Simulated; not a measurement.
In the unnamed program at the PBE+D3(BJ) level (PAW), SnSe in the orthorhombic phase (Pnma; Sn on 4c, Se on 4c) relaxes to a = 11.513 Å, b = 4.174 Å, c = 4.372 Å. Against the elements it lies at -0.46 eV/atom, with no fitted shifts.

The Kohn–Sham gap is 0.43 eV (indirect). Gap from PBE+D3(BJ) with spin–orbit coupling: 0.39 eV. The electron mass is 0.063, 0.13, 3.1 mₑ (principal values). The hole mass is 0.13, 0.24, 0.55 mₑ (principal values).

Measured, for comparison: gap (eV) 0.91 [compiled measured gap; temperature not stated; as given in Manish Kothakonda, Aaron D. Kaplan, Eric B. Isaacs et al., ACS Materials Au (2022), arXiv:2208.02841] against 0.43 (0.39 with spin–orbit coupling). The calculation is for a static lattice.

Symmetry was held in the PBE+D3(BJ) relaxation. The references are the lowest solids computed at this level, not always the standard phases. Scalar-relativistic: spin–orbit coupling is off unless named, which matters more the heavier the elements.

Potentials: the later of the program's two PAW sets.
